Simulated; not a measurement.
VPt₃ in space group I4/mmm (No. 139; V on 2a, Pt on 4d, Pt on 2b), plane-wave PAW PBEsol, all energies at zero smearing, with the estimated change up to a 700 eV cutoff added, with one set of potentials and settings (totals compare only within such a set). Cell of 4 atoms (1 V, 3 Pt): -40038.646 eV.

| element | reference phase | E (eV/atom) |
|---|---|---|
| V | Im-3m, 1 atoms in the cell | -2885.2930 |
| Pt | Fm-3m, 1 atoms in the cell | -12383.8180 |

Formation energy per atom, worked out: (-40038.646 − 1×(-2885.2930) − 3×(-12383.8180))/4 = -0.475 eV/atom (-46 kJ per mol of atoms), at 0 K, without zero-point energy or fitted corrections.

Measured, for comparison: ΔH_f (eV/atom) -0.28 [room temperature; 298 K; as given in Amanda Wang, Ryan Kingsbury, Matthew McDermott et al., Scientific Reports (2021), doi:10.1038/s41598-021-94550-5] against -0.47. The calculation is for a static lattice.

The first step of the workflow began from a Materials Project structure, measured or hypothetical; the Crystallography Open Database files this formula in space group No. 139, but the cells were not matched. Its standing as an ambient phase is unchecked. The PBEsol relaxation kept the symmetry of its start; its stability against distortions is not shown here. Magnetic state: ferromagnetic, the only order run, not a proven ground state. The references are the lowest solids computed at this level, not always the standard phases. Spin–orbit coupling is left out wherever it is not named.

Potentials: the later of the program's two PAW sets.
